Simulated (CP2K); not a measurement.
# CH2F2 (difluoromethane) at SVWN5/aug-cc-pVDZ

What is the energy change on altering one bond length of CH2F2 (difluoromethane) at SVWN5/aug-cc-pVDZ? 

Program for the calculation: CP2K 2026.2.

2 further runs of the same task are left out: 2 that didn't finish.

**Measured values to compare with.**

NIST CCCBDB quotes, for the gas: dipole moment 1.97 D.

The results are compared with them further down.

## 1. The system as given

CH2F2 has 5 atoms, charge 0, and is taken as a singlet. As SMILES, `FCF`. The shape is that of a PBE0-D4/def2-TZVP optimisation.

Bond lengths: F1–C2 1.351 Å, C2–F3 1.351 Å, C2–H4 1.093 Å, C2–H5 1.094 Å. Angles: F1–C2–F3 108.6°, F1–C2–H4 108.8°, F1–C2–H5 108.8°, F3–C2–H4 108.8°, F3–C2–H5 108.8°, H4–C2–H5 113.0°.

## 2. The energy at SVWN5/aug-cc-pVDZ

The input, run.inp:

```
&GLOBAL
  PROJECT run
  RUN_TYPE ENERGY
  PRINT_LEVEL MEDIUM
&END GLOBAL
&FORCE_EVAL
  METHOD Quickstep
  &DFT
    BASIS_SET_FILE_NAME ./aug_cc_pvdz.basis
    POTENTIAL_FILE_NAME POTENTIAL
    &QS
      METHOD GAPW
      EPS_DEFAULT 1.0E-10
    &END QS
    &MGRID
      CUTOFF 280
      REL_CUTOFF 50
      NGRIDS 4
    &END MGRID
    &POISSON
      PERIODIC NONE
      POISSON_SOLVER WAVELET
    &END POISSON
    &SCF
      SCF_GUESS ATOMIC
      EPS_SCF 1.0E-07
      MAX_SCF 80
      ADDED_MOS 5
      &DIAGONALIZATION
        ALGORITHM STANDARD
      &END DIAGONALIZATION
      &MIXING
        METHOD DIRECT_P_MIXING
        ALPHA 0.4
      &END MIXING
    &END SCF
    &XC
      &XC_FUNCTIONAL
        &LDA_X
        &END LDA_X
        &LDA_C_VWN
        &END LDA_C_VWN
      &END XC_FUNCTIONAL
    &END XC
    &PRINT
      &MOMENTS
        PERIODIC F
        REFERENCE COM
        MAX_MOMENT 1
      &END MOMENTS
      &MO ON
        ENERGIES T
        OCCUPATION_NUMBERS T
        NDIGITS 6
        &EACH
          QS_SCF 0
        &END EACH
        ADD_LAST NUMERIC
      &END MO
      &LOWDIN ON
      &END LOWDIN
      &HIRSHFELD OFF
      &END HIRSHFELD
    &END PRINT
  &END DFT
  &SUBSYS
    &CELL
      ABC 13.8 13.8 13.8
      PERIODIC NONE
    &END CELL
    &COORD
      F     -1.073300     0.191200     0.698300
      C      0.010100    -0.016900    -0.082300
      F      1.090500    -0.179200     0.713200
      H     -0.142700    -0.932900    -0.659500
      H      0.165300     0.864200    -0.711100
    &END COORD
    &TOPOLOGY
      &CENTER_COORDINATES
      &END CENTER_COORDINATES
    &END TOPOLOGY
    &KIND F
      BASIS_SET aug-cc-pVDZ
      POTENTIAL ALL
      LEBEDEV_GRID 194
      RADIAL_GRID 100
    &END KIND
    &KIND C
      BASIS_SET aug-cc-pVDZ
      POTENTIAL ALL
      LEBEDEV_GRID 194
      RADIAL_GRID 100
    &END KIND
    &KIND H
      BASIS_SET aug-cc-pVDZ
      POTENTIAL ALL
      LEBEDEV_GRID 194
      RADIAL_GRID 100
    &END KIND
  &END SUBSYS
&END FORCE_EVAL
```

Run with:

```
$ OMP_NUM_THREADS=1 cp2k.psmp -i run.inp > run.out 2>&1
```

Standard output:

```text
CP2K| version string:                                       CP2K version 2026.2
[...]
 GLOBAL| Method name                                                        CP2K
[...]
 GLOBAL| Run type                                                         ENERGY
[...]
 DFT| Spin restricted Kohn-Sham (RKS) calculation                            RKS
 DFT| Multiplicity                                                             1
[...]
 DFT| Charge                                                                   0
[...]
 FUNCTIONAL| LDA_X:
[...]
 FUNCTIONAL| LDA_C_VWN:
[...]
 QS| Method:                                                                GAPW
[...]
 QS| Density cutoff [a.u.]:                                                140.0
[...]
 QS| Relative density cutoff [a.u.]:                                        25.0
[...]
                             - Atoms:                                          5
[...]
                             - Spherical basis functions:                     87
[...]
 Number of electrons:                                                         26
[...]
     1 P_Mix/Diag. 0.40E+00    2.5     0.91943368      -237.7416809496 -2.38E+02
[...]
    15 DIIS/Diag.  0.19E-07    1.8     7.7848E-09      -237.3798377782 -2.84E-13
  *** SCF run converged in    15 steps ***
[...]
  Overlap energy of the core charge distribution:               0.00000162747443
  Self energy of the core charge distribution:               -241.06047390638633
  Core Hamiltonian energy:                                    -15.91626773194352
  Hartree energy:                                              52.52058870152382
  Exchange-correlation energy:                                 -9.25350954347119
[...]
                     Mulliken Population Analysis
 #  Atom  Element  Kind  Atomic population                           Net charge
       1     F        1          9.277303                             -0.277303
       2     C        2          4.895622                              1.104378
       3     F        1          9.277322                             -0.277322
       4     H        3          1.274986                             -0.274986
       5     H        3          1.274766                             -0.274766
 # Total charge                             26.000000                  0.000000
[...]
  Dipole moment [Debye]
    X=  0.3446542E-02 Y= -0.5309991E-01 Z= -0.1825902E+01  Total=      1.8266775
 ENERGY| Total FORCE_EVAL ( QS ) energy [hartree]           -237.379837778151170
[...]
```

Wall time 32 s (1 thread of Arm Neoverse V1, shared host); peak memory 1 GiB.

## 3. The distorted shape at the same level

The input, gas.inp:

```
&FORCE_EVAL
 METHOD Quickstep
 &DFT
  BASIS_SET_FILE_NAME ./aug_cc_pvdz.basis
  POTENTIAL_FILE_NAME POTENTIAL
  &QS
   METHOD GAPW
   EPS_DEFAULT 1.0E-10
  &END QS
  &MGRID
   CUTOFF 280
   REL_CUTOFF 50
   NGRIDS 4
  &END MGRID
  &POISSON
   PERIODIC NONE
   POISSON_SOLVER WAVELET
  &END POISSON
  &SCF
   SCF_GUESS ATOMIC
   EPS_SCF 1.0E-07
   MAX_SCF 40
   &OT
    MINIMIZER CG
    PRECONDITIONER FULL_SINGLE_INVERSE
   &END OT
   &OUTER_SCF
    EPS_SCF 1.0E-07
    MAX_SCF 10
   &END OUTER_SCF
  &END SCF
  &XC
   &XC_FUNCTIONAL
    &LDA_X
    &END LDA_X
    &LDA_C_VWN
    &END LDA_C_VWN
   &END XC_FUNCTIONAL
  &END XC
  &PRINT
   &MOMENTS
    PERIODIC F
    REFERENCE COM
    MAX_MOMENT 1
   &END MOMENTS
   &MO_CUBES
    NLUMO 3
    NHOMO -1
    WRITE_CUBE F
   &END MO_CUBES
   &LOWDIN ON
   &END LOWDIN
   &HIRSHFELD OFF
   &END HIRSHFELD
  &END PRINT
 &END DFT
 &SUBSYS
  &CELL
   ABC 14.5 14.5 14.5
   PERIODIC NONE
  &END CELL
  &COORD
   F     -1.259544    -0.866143     1.452876
   C     -0.176144    -1.074243     0.672276
   F      0.904256    -1.236543     1.467776
   H     -0.328944    -1.990243     0.095076
   H      0.165300     0.864200    -0.711100
  &END COORD
  &TOPOLOGY
   &CENTER_COORDINATES
   &END CENTER_COORDINATES
  &END TOPOLOGY
  &KIND F
   BASIS_SET aug-cc-pVDZ
   POTENTIAL ALL
   LEBEDEV_GRID 194
   RADIAL_GRID 100
  &END KIND
  &KIND C
   BASIS_SET aug-cc-pVDZ
   POTENTIAL ALL
   LEBEDEV_GRID 194
   RADIAL_GRID 100
  &END KIND
  &KIND H
   BASIS_SET aug-cc-pVDZ
   POTENTIAL ALL
   LEBEDEV_GRID 194
   RADIAL_GRID 100
  &END KIND
 &END SUBSYS
&END FORCE_EVAL

&GLOBAL
 PROJECT_NAME gas
 RUN_TYPE ENERGY
 PRINT_LEVEL MEDIUM
&END GLOBAL
```

Run with:

```
$ OMP_NUM_THREADS=1 cp2k.psmp -i gas.inp > gas.out 2>&1
```

Standard output:

```text
CP2K| version string:                                       CP2K version 2026.2
[...]
 GLOBAL| Method name                                                        CP2K
[...]
 GLOBAL| Run type                                                         ENERGY
[...]
 DFT| Spin restricted Kohn-Sham (RKS) calculation                            RKS
 DFT| Multiplicity                                                             1
[...]
 DFT| Charge                                                                   0
[...]
 FUNCTIONAL| LDA_X:
[...]
 FUNCTIONAL| LDA_C_VWN:
[...]
 QS| Method:                                                                GAPW
[...]
 QS| Density cutoff [a.u.]:                                                140.0
[...]
 QS| Relative density cutoff [a.u.]:                                        25.0
[...]
                             - Atoms:                                          5
[...]
                             - Spherical basis functions:                     87
[...]
 Number of electrons:                                                         26
[...]
     1 OT CG       0.80E-01    2.7     0.64595480      -221.3206766783 -2.21E+02
[...]
    27 OT CG       0.13E-02    2.1     0.00000009      -237.2242793799 -9.95E-13
  *** SCF run converged in    27 steps ***
[...]
  Overlap energy of the core charge distribution:               0.00000082653952
  Self energy of the core charge distribution:               -241.06047390638633
  Core Hamiltonian energy:                                    -16.40135061049495
  Hartree energy:                                              53.00200438909311
  Exchange-correlation energy:                                 -9.04718830767124
[...]
                     Mulliken Population Analysis
 #  Atom  Element  Kind  Atomic population                           Net charge
       1     F        1          9.222127                             -0.222127
       2     C        2          5.312006                              0.687994
       3     F        1          9.222140                             -0.222140
       4     H        3          1.231076                             -0.231076
       5     H        3          1.012651                             -0.012651
 # Total charge                             26.000000                  0.000000
[...]
  Dipole moment [Debye]
    X= -0.2125483E+00 Y= -0.1264787E+01 Z= -0.5822404E+00  Total=      1.4084980
[...]
 HOMO - LUMO gap [eV] :    2.187234
 ENERGY| Total FORCE_EVAL ( QS ) energy [hartree]           -237.224279379907841
[...]
```

Run time: 9.5 min. Hardware: 1 thread of Arm Neoverse V1, shared host; peak memory 1.1 GiB.

## 4. Summary of results

Level: SVWN5/aug-cc-pVDZ.

```
                                                         quantity          value
                                        first shape: total energy  -237.37984 Eh
                                       first shape: dipole moment         1.83 D
                                         first shape: HOMO energy       -8.19 eV
                                         first shape: LUMO energy       -0.37 eV
                                       first shape: HOMO–LUMO gap        7.82 eV
                                    distorted shape: total energy  -237.22428 Eh
                                   distorted shape: dipole moment         1.41 D
                                     distorted shape: HOMO energy       -6.63 eV
                                     distorted shape: LUMO energy       -4.44 eV
                                   distorted shape: HOMO–LUMO gap        2.19 eV
energy change with the C2–H5 bond stretched from 1.094 to 2.406 Å       4.233 eV
```

**Reading.** One bond (distorted shape) is far stretched, which a spin-restricted single reference describes badly; a broken-symmetry solution may lie lower. With the C2–H5 bond stretched from 1.094 to 2.406 Å the energy rises by 4.23 eV (408 kJ/mol). The first shape isn't relaxed at this level, so the change isn't measured from a minimum. A restricted reference can't describe the breaking bond well at this length. Experiment gives 1.97 D for the dipole moment (NIST CCCBDB), so the computed value is 0.14 D (7 %) too low.
